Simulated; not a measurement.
# AlH4+ (singlet): SPW92, PBE, revPBE over a scan of the distance H2–H3, cc-pVDZ

Aim: run AlH4+ (singlet) with these functionals over a scan of the distance H2–H3, and hold them against the top wave-function level at the same points.

Program: an electronic-structure code, Gaussian basis. Level of theory: cc-pVDZ, all electrons in the functionals. These are calculated values, not measurements.

Plan: SPW92, PBE, revPBE, at 0.607 Å; 0.693 Å; 0.770 Å; 0.826 Å; 0.949 Å; 1.053 Å; 1.226 Å; 1.396 Å; 1.651 Å; 2.068 Å; 2.596 Å.

52 further runs of the same task are left out: 33 for a known fault of the program, 1 for a mislabelled method, 13 that didn't finish, 5 set aside as unsound or not needed.

## 1. The system

The geometry derives from a PBE0/def2-TZVP stationary point (not a proven minimum). One bond is set to the value named and the two fragments are kept rigid.

5 atoms, charge 1, spin multiplicity 1.

Atoms are counted from 1 here; the program's logs count them from 0.

Bond lengths: Al1–H4 1.552 Å, Al1–H5 1.552 Å, H2–H3 0.770 Å. Angles: H4–Al1–H5 164.0°.

As a file:

```xyz
5
charge 1, multiplicity 1
Al    0.0000    0.0000   -0.1186
H     0.0000   -0.3848    1.9224
H     0.0000    0.3848    1.9224
H     0.0000    1.5369   -0.3348
H     0.0000   -1.5369   -0.3348
```

No dispersion term is added.

The geometry shown and the zero of energy belong to the point 0.770 Å. The yardstick, FCI, and other wave-function levels (R restricted, U unrestricted, valence and pair active spaces) come from earlier runs.

## 2. SPW92, 0.607 Å

Input file in.yaml:

```yaml
crystal:
  periodic: [false, false, false]
  atoms:
    - {symbol: Al, position_ang: [0.000000, 0.005284, -0.118619]}
    - {symbol: H, position_ang: [0.000000, -0.379509, 1.922431]}
    - {symbol: H, position_ang: [0.000000, 0.227491, 1.922431]}
    - {symbol: H, position_ang: [-0.000002, 1.542219, -0.334770]}
    - {symbol: H, position_ang: [0.000002, -1.531651, -0.334771]}
basis:
  gaussian: {orbitals: cc-pVDZ}
total_charge: 1
hamiltonian: {xc: {name: SPW92}}
```

On the command line:

```console
dft run in.yaml --threads 1 --pin off --events-out ev --progress --plain --max-ram 2393MiB
```

Log:

```text
Functional definition: SPW92
  name "SPW92"
  cite "Dirac, Proc. Camb. Phil. Soc. 26, 376 (1930) doi:10.1017/S0305004100016108"
  cite "Slater, Phys. Rev. 81, 385 (1951) doi:10.1103/PhysRev.81.385"
  cite "Perdew & Wang, Phys. Rev. B 45, 13244 (1992) doi:10.1103/PhysRevB.45.13244"
  exchange = slater_x
  correlation = pw_c
485 factors; their error is unknown
mean field evaluation 1: about -6620.0234 eV, gradient 1.7e1 eV
mean field evaluation 2: about -6620.9743 eV, gradient 7.6e0 eV
mean field evaluation 4: about -6621.2486 eV, gradient 6.7e-2 eV
mean field evaluation 8: about -6621.2267 eV, gradient 2.3e-3 eV
mean field -6621.22674793 eV, -243.3255949579 hartree, gradient 1.2e-5 eV, S^2 0.000000; 0 other end points of the search recorded, 0 dependent functions left out
reference -6621.22678323 eV, -243.3255962550 hartree; 8, 8 occupied and 30, 30 virtual orbitals, 485 factors
Total energy: -6621.22678323 eV, -243.3255962550 hartree
```

It took 0.3 s on 1 thread of Arm Neoverse V1, shared host.

## 3. SPW92, 0.693 Å

Input file in.yaml:

```yaml
crystal:
  periodic: [false, false, false]
  atoms:
    - {symbol: Al, position_ang: [0.000000, 0.002489, -0.118619]}
    - {symbol: H, position_ang: [0.000000, -0.382304, 1.922431]}
    - {symbol: H, position_ang: [0.000000, 0.310696, 1.922431]}
    - {symbol: H, position_ang: [-0.000002, 1.539424, -0.334770]}
    - {symbol: H, position_ang: [0.000002, -1.534446, -0.334771]}
basis:
  gaussian: {orbitals: cc-pVDZ}
total_charge: 1
hamiltonian: {xc: {name: SPW92}}
```

Launched as before.

Log (excerpt; [...] marks lines left out):

```text
Functional definition: SPW92
  name "SPW92"
  cite "Dirac, Proc. Camb. Phil. Soc. 26, 376 (1930) doi:10.1017/S0305004100016108"
  cite "Slater, Phys. Rev. 81, 385 (1951) doi:10.1103/PhysRev.81.385"
  cite "Perdew & Wang, Phys. Rev. B 45, 13244 (1992) doi:10.1103/PhysRevB.45.13244"
[...]
485 factors; their error is unknown
[...]
mean field -6621.86005054 eV, -243.3488683994 hartree, gradient 2.3e-5 eV, S^2 0.000000; 0 other end points of the search recorded, 0 dependent functions left out
reference -6621.86008545 eV, -243.3488696823 hartree; 8, 8 occupied and 30, 30 virtual orbitals, 485 factors
Total energy: -6621.86008545 eV, -243.3488696823 hartree
```

Run time: 0.3 s. Hardware: 1 thread of Arm Neoverse V1, shared host.

## 4. SPW92, 0.770 Å

Input file in.yaml:

```yaml
crystal:
  periodic: [false, false, false]
  atoms:
    - {symbol: Al, position_ang: [0.000000, 0.000000, -0.118619]}
    - {symbol: H, position_ang: [0.000000, -0.384792, 1.922431]}
    - {symbol: H, position_ang: [0.000000, 0.384794, 1.922430]}
    - {symbol: H, position_ang: [0.000000, 1.536935, -0.334772]}
    - {symbol: H, position_ang: [0.000000, -1.536935, -0.334770]}
basis:
  gaussian: {orbitals: cc-pVDZ}
total_charge: 1
hamiltonian: {xc: {name: SPW92}}
```

Same command.

Log (excerpt; [...] marks lines left out):

```text
Functional definition: SPW92
  name "SPW92"
  cite "Dirac, Proc. Camb. Phil. Soc. 26, 376 (1930) doi:10.1017/S0305004100016108"
  cite "Slater, Phys. Rev. 81, 385 (1951) doi:10.1103/PhysRev.81.385"
  cite "Perdew & Wang, Phys. Rev. B 45, 13244 (1992) doi:10.1103/PhysRevB.45.13244"
[...]
485 factors; their error is unknown
[...]
mean field -6622.06692970 eV, -243.3564710682 hartree, gradient 6.6e-5 eV, S^2 0.000000; 0 other end points of the search recorded, 0 dependent functions left out
reference -6622.06696439 eV, -243.3564723430 hartree; 8, 8 occupied and 30, 30 virtual orbitals, 485 factors
Total energy: -6622.06696439 eV, -243.3564723430 hartree
```

Wall time 0.27 s (1 thread of Arm Neoverse V1, shared host).

## 5. SPW92, 0.826 Å

Input file in.yaml:

```yaml
crystal:
  periodic: [false, false, false]
  atoms:
    - {symbol: Al, position_ang: [0.000000, -0.001833, -0.118619]}
    - {symbol: H, position_ang: [0.000001, -0.386626, 1.922431]}
    - {symbol: H, position_ang: [-0.000001, 0.439374, 1.922431]}
    - {symbol: H, position_ang: [-0.000002, 1.535102, -0.334770]}
    - {symbol: H, position_ang: [0.000002, -1.538768, -0.334771]}
basis:
  gaussian: {orbitals: cc-pVDZ}
total_charge: 1
hamiltonian: {xc: {name: SPW92}}
```

Launched as before.

Log (excerpt; [...] marks lines left out):

```text
Functional definition: SPW92
  name "SPW92"
  cite "Dirac, Proc. Camb. Phil. Soc. 26, 376 (1930) doi:10.1017/S0305004100016108"
  cite "Slater, Phys. Rev. 81, 385 (1951) doi:10.1103/PhysRev.81.385"
  cite "Perdew & Wang, Phys. Rev. B 45, 13244 (1992) doi:10.1103/PhysRevB.45.13244"
[...]
485 factors; their error is unknown
[...]
mean field -6622.08299235 eV, -243.3570613597 hartree, gradient 9.3e-6 eV, S^2 0.000000; 0 other end points of the search recorded, 0 dependent functions left out
reference -6622.08302694 eV, -243.3570626309 hartree; 8, 8 occupied and 30, 30 virtual orbitals, 485 factors
Total energy: -6622.08302694 eV, -243.3570626309 hartree
```

Run time: 0.3 s. Hardware: 1 thread of Arm Neoverse V1, shared host.

From 0.770 Å: -0.016 eV.

## 6. SPW92, 0.949 Å

Input file in.yaml:

```yaml
crystal:
  periodic: [false, false, false]
  atoms:
    - {symbol: Al, position_ang: [0.000000, -0.005831, -0.118619]}
    - {symbol: H, position_ang: [0.000001, -0.390624, 1.922431]}
    - {symbol: H, position_ang: [-0.000001, 0.558376, 1.922431]}
    - {symbol: H, position_ang: [-0.000002, 1.531104, -0.334770]}
    - {symbol: H, position_ang: [0.000002, -1.542766, -0.334771]}
basis:
  gaussian: {orbitals: cc-pVDZ}
total_charge: 1
hamiltonian: {xc: {name: SPW92}}
```

The command is unchanged.

Log (excerpt; [...] marks lines left out):

```text
Functional definition: SPW92
  name "SPW92"
  cite "Dirac, Proc. Camb. Phil. Soc. 26, 376 (1930) doi:10.1017/S0305004100016108"
  cite "Slater, Phys. Rev. 81, 385 (1951) doi:10.1103/PhysRev.81.385"
  cite "Perdew & Wang, Phys. Rev. B 45, 13244 (1992) doi:10.1103/PhysRevB.45.13244"
[...]
485 factors; their error is unknown
[...]
mean field -6621.87772045 eV, -243.3495177565 hartree, gradient 5.2e-5 eV, S^2 0.000000; 0 other end points of the search recorded, 0 dependent functions left out
reference -6621.87775483 eV, -243.3495190202 hartree; 8, 8 occupied and 30, 30 virtual orbitals, 485 factors
Total energy: -6621.87775483 eV, -243.3495190202 hartree
```

Wall time 0.3 s (1 thread of Arm Neoverse V1, shared host).

From 0.770 Å: +0.189 eV.

## 7. SPW92, 1.053 Å

Input file in.yaml:

```yaml
crystal:
  periodic: [false, false, false]
  atoms:
    - {symbol: Al, position_ang: [0.000000, -0.009211, -0.118619]}
    - {symbol: H, position_ang: [0.000001, -0.394004, 1.922431]}
    - {symbol: H, position_ang: [-0.000001, 0.658996, 1.922431]}
    - {symbol: H, position_ang: [-0.000002, 1.527724, -0.334770]}
    - {symbol: H, position_ang: [0.000002, -1.546146, -0.334771]}
basis:
  gaussian: {orbitals: cc-pVDZ}
total_charge: 1
hamiltonian: {xc: {name: SPW92}}
```

The command is unchanged.

Log (excerpt; [...] marks lines left out):

```text
Functional definition: SPW92
  name "SPW92"
  cite "Dirac, Proc. Camb. Phil. Soc. 26, 376 (1930) doi:10.1017/S0305004100016108"
  cite "Slater, Phys. Rev. 81, 385 (1951) doi:10.1103/PhysRev.81.385"
  cite "Perdew & Wang, Phys. Rev. B 45, 13244 (1992) doi:10.1103/PhysRevB.45.13244"
[...]
485 factors; their error is unknown
[...]
mean field -6621.56197206 eV, -243.3379142172 hartree, gradient 4.5e-5 eV, S^2 0.000000; 0 other end points of the search recorded, 0 dependent functions left out
reference -6621.56200639 eV, -243.3379154788 hartree; 8, 8 occupied and 30, 30 virtual orbitals, 485 factors
Total energy: -6621.56200639 eV, -243.3379154788 hartree
```

It took 0.3 s on 1 thread of Arm Neoverse V1, shared host.

From 0.770 Å: +0.505 eV.

## 8. SPW92, 1.226 Å

Input file in.yaml:

```yaml
crystal:
  periodic: [false, false, false]
  atoms:
    - {symbol: Al, position_ang: [0.000000, -0.014834, -0.118619]}
    - {symbol: H, position_ang: [0.000001, -0.399627, 1.922431]}
    - {symbol: H, position_ang: [-0.000001, 0.826373, 1.922431]}
    - {symbol: H, position_ang: [-0.000002, 1.522101, -0.334770]}
    - {symbol: H, position_ang: [0.000002, -1.551769, -0.334771]}
basis:
  gaussian: {orbitals: cc-pVDZ}
total_charge: 1
hamiltonian: {xc: {name: SPW92}}
```

Same command.

Log (excerpt; [...] marks lines left out):

```text
Functional definition: SPW92
  name "SPW92"
  cite "Dirac, Proc. Camb. Phil. Soc. 26, 376 (1930) doi:10.1017/S0305004100016108"
  cite "Slater, Phys. Rev. 81, 385 (1951) doi:10.1103/PhysRev.81.385"
  cite "Perdew & Wang, Phys. Rev. B 45, 13244 (1992) doi:10.1103/PhysRevB.45.13244"
[...]
485 factors; their error is unknown
[...]
mean field -6620.92925331 eV, -243.3146622321 hartree, gradient 4.2e-5 eV, S^2 0.000000; 0 other end points of the search recorded, 0 dependent functions left out
reference -6620.92928766 eV, -243.3146634945 hartree; 8, 8 occupied and 30, 30 virtual orbitals, 485 factors
Total energy: -6620.92928766 eV, -243.3146634945 hartree
```

Wall time 0.3 s (1 thread of Arm Neoverse V1, shared host).

From 0.770 Å: +1.138 eV.

## 9. SPW92, 1.396 Å

Input file in.yaml:

```yaml
crystal:
  periodic: [false, false, false]
  atoms:
    - {symbol: Al, position_ang: [0.000000, -0.020359, -0.118619]}
    - {symbol: H, position_ang: [0.000001, -0.405152, 1.922431]}
    - {symbol: H, position_ang: [-0.000001, 0.990848, 1.922431]}
    - {symbol: H, position_ang: [-0.000002, 1.516576, -0.334770]}
    - {symbol: H, position_ang: [0.000002, -1.557294, -0.334771]}
basis:
  gaussian: {orbitals: cc-pVDZ}
total_charge: 1
magnetization: {spin_polarized: true, initial_magnetization: 0}
hamiltonian: {xc: {name: SPW92}}
```

The command is unchanged.

Log (excerpt; [...] marks lines left out):

```text
Functional definition: SPW92
  name "SPW92"
  cite "Dirac, Proc. Camb. Phil. Soc. 26, 376 (1930) doi:10.1017/S0305004100016108"
  cite "Slater, Phys. Rev. 81, 385 (1951) doi:10.1103/PhysRev.81.385"
  cite "Perdew & Wang, Phys. Rev. B 45, 13244 (1992) doi:10.1103/PhysRevB.45.13244"
[...]
485 factors; their error is unknown
[...]
mean field -6620.29137197 eV, -243.2912205252 hartree, gradient 2.0e-5 eV, S^2 0.000000; 0 other end points of the search recorded, 0 dependent functions left out
reference -6620.29140696 eV, -243.2912218111 hartree; 8, 8 occupied and 30, 30 virtual orbitals, 485 factors
Total energy: -6620.29140696 eV, -243.2912218111 hartree
```

Run time: 0.45 s. Hardware: 1 thread of Arm Neoverse V1, shared host.

From the report: ⟨S²⟩ of the determinant 0.000 (pure singlet: 0.00).

From 0.770 Å: +1.776 eV.

## 10. SPW92, 1.651 Å

Input file in.yaml:

```yaml
crystal:
  periodic: [false, false, false]
  atoms:
    - {symbol: Al, position_ang: [0.000000, -0.028646, -0.118619]}
    - {symbol: H, position_ang: [0.000001, -0.413439, 1.922431]}
    - {symbol: H, position_ang: [-0.000001, 1.237561, 1.922431]}
    - {symbol: H, position_ang: [-0.000002, 1.508289, -0.334770]}
    - {symbol: H, position_ang: [0.000002, -1.565581, -0.334771]}
basis:
  gaussian: {orbitals: cc-pVDZ}
total_charge: 1
magnetization: {spin_polarized: true, initial_magnetization: 0}
hamiltonian: {xc: {name: SPW92}}
```

Same command.

Log (excerpt; [...] marks lines left out):

```text
Functional definition: SPW92
  name "SPW92"
  cite "Dirac, Proc. Camb. Phil. Soc. 26, 376 (1930) doi:10.1017/S0305004100016108"
  cite "Slater, Phys. Rev. 81, 385 (1951) doi:10.1103/PhysRev.81.385"
  cite "Perdew & Wang, Phys. Rev. B 45, 13244 (1992) doi:10.1103/PhysRevB.45.13244"
[...]
485 factors; their error is unknown
[...]
mean field -6619.41351826 eV, -243.2589599965 hartree, gradient 3.2e-5 eV, S^2 0.000000; 1 other end points of the search recorded, 0 dependent functions left out
reference -6619.41355372 eV, -243.2589612994 hartree; 8, 8 occupied and 30, 30 virtual orbitals, 485 factors
Total energy: -6619.41355372 eV, -243.2589612994 hartree
```

It took 0.48 s on 1 thread of Arm Neoverse V1, shared host.

From the report: ⟨S²⟩ of the determinant 0.000 (pure singlet: 0.00).

From 0.770 Å: +2.653 eV.

## 11. SPW92, 2.068 Å

Input file in.yaml:

```yaml
crystal:
  periodic: [false, false, false]
  atoms:
    - {symbol: Al, position_ang: [0.000000, -0.042199, -0.118619]}
    - {symbol: H, position_ang: [0.000001, -0.426992, 1.922431]}
    - {symbol: H, position_ang: [-0.000001, 1.641008, 1.922431]}
    - {symbol: H, position_ang: [-0.000001, 1.494736, -0.334770]}
    - {symbol: H, position_ang: [0.000001, -1.579134, -0.334771]}
basis:
  gaussian: {orbitals: cc-pVDZ}
total_charge: 1
magnetization: {spin_polarized: true, initial_magnetization: 0}
hamiltonian: {xc: {name: SPW92}}
```

The command is unchanged.

Log (excerpt; [...] marks lines left out):

```text
Functional definition: SPW92
  name "SPW92"
  cite "Dirac, Proc. Camb. Phil. Soc. 26, 376 (1930) doi:10.1017/S0305004100016108"
  cite "Slater, Phys. Rev. 81, 385 (1951) doi:10.1103/PhysRev.81.385"
  cite "Perdew & Wang, Phys. Rev. B 45, 13244 (1992) doi:10.1103/PhysRevB.45.13244"
[...]
485 factors; their error is unknown
[...]
mean field -6618.29477722 eV, -243.2178470217 hartree, gradient 2.5e-5 eV, S^2 0.218561; 3 other end points of the search recorded, 0 dependent functions left out
reference -6618.29481357 eV, -243.2178483574 hartree; 8, 8 occupied and 30, 30 virtual orbitals, 485 factors
Total energy: -6618.29481357 eV, -243.2178483574 hartree
```

It took 0.81 s on 1 thread of Arm Neoverse V1, shared host.

From the report: ⟨S²⟩ of the determinant 0.219 (pure singlet: 0.00).

From 0.770 Å: +3.772 eV.

## 12. SPW92, 2.596 Å

Input file in.yaml:

```yaml
crystal:
  periodic: [false, false, false]
  atoms:
    - {symbol: Al, position_ang: [0.000000, -0.059359, -0.118619]}
    - {symbol: H, position_ang: [0.000001, -0.444152, 1.922431]}
    - {symbol: H, position_ang: [-0.000001, 2.151848, 1.922431]}
    - {symbol: H, position_ang: [-0.000001, 1.477576, -0.334770]}
    - {symbol: H, position_ang: [0.000001, -1.596294, -0.334771]}
basis:
  gaussian: {orbitals: cc-pVDZ}
total_charge: 1
magnetization: {spin_polarized: true, initial_magnetization: 0}
hamiltonian: {xc: {name: SPW92}}
```

The command is unchanged.

Log (excerpt; [...] marks lines left out):

```text
Functional definition: SPW92
  name "SPW92"
  cite "Dirac, Proc. Camb. Phil. Soc. 26, 376 (1930) doi:10.1017/S0305004100016108"
  cite "Slater, Phys. Rev. 81, 385 (1951) doi:10.1103/PhysRev.81.385"
  cite "Perdew & Wang, Phys. Rev. B 45, 13244 (1992) doi:10.1103/PhysRevB.45.13244"
[...]
485 factors; their error is unknown
[...]
mean field -6617.69276256 eV, -243.1957233909 hartree, gradient 2.4e-5 eV, S^2 0.682896; 4 other end points of the search recorded, 0 dependent functions left out
reference -6617.69279956 eV, -243.1957247504 hartree; 8, 8 occupied and 30, 30 virtual orbitals, 485 factors
Total energy: -6617.69279956 eV, -243.1957247504 hartree
```

Wall time 1.4 s (1 thread of Arm Neoverse V1, shared host).

From the report: ⟨S²⟩ of the determinant 0.683 (pure singlet: 0.00). The determinant is far from a pure spin state, so its energy mixes those of several spin states (harmless only where they are near-degenerate, as at dissociation).

From 0.770 Å: +4.374 eV.

(Part 1 of 3 ends here.)
